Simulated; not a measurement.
For rock-salt KBr, LDA (PAW) gives:

```
Quantity                              Result
------------------------------  ------------
lattice constant a                   6.372 Å
bulk modulus                        20.3 GPa
cohesive energy                 3.26 eV/atom
band gap at the measured cell        4.03 eV
elastic constant C11                50.2 GPa
elastic constant C44                 5.1 GPa
Voigt–Reuss–Hill shear modulus       9.7 GPa
```

Q: What does HSE06 (plane waves, PAW) give for the same quantities?

A: 
- lattice constant a: 6.666 Å (rises by 4.6 %)
- bulk modulus: 14.2 GPa (decreases by 30 %)
- cohesive energy: 2.92 eV/atom (drops by 0.34 eV/atom)
- band gap at the measured cell: 5.60 eV (increases by 1.57 eV)
- elastic constant C11: 32.5 GPa (shrinks by 35 %)
- elastic constant C44: 5.4 GPa (rises by 5.9 %)
- Voigt–Reuss–Hill shear modulus: 7.9 GPa (decreases by 19 %)

For comparison: lattice constant a 6.541 Å (measured, low temperature, no zero-point or thermal correction; as tabulated in Doll and Stoll (1998), arXiv:cond-mat/9801031); bulk modulus 17.9 GPa (measured, 0 K, extrapolated to 0 K; as tabulated in Doll and Stoll (1998), arXiv:cond-mat/9801031); band gap 7.4 eV (measured, temperature not stated, no zero-point or thermal correction, sources range from 7.40 to 7.60; as tabulated in Aguado et al. (1998), arXiv:cond-mat/9809176); elastic constant C11 34.8 GPa (measured, temperature not stated, no zero-point or thermal correction; as tabulated in Oses et al. (2018), arXiv:1811.08464); elastic constant C44 5.1 GPa (measured, temperature not stated, not corrected to a static lattice; as tabulated in Oses et al. (2018), arXiv:1811.08464).

Changes are worked out from the printed values.

Unless a cell is named, each level is at its own relaxed cell (LDA 32.33, HSE06 37.03 Å³/atom).

Spin–orbit coupling is included only where a level's name says +SOC; with heavier elements it mostly lowers gaps and can invert bands. Density-functional gaps are differences of (generalised) Kohn–Sham levels.

The program's density-functional and Hartree–Fock values are scalar-relativistic unless marked +SOC, with PAW data made under PBE.
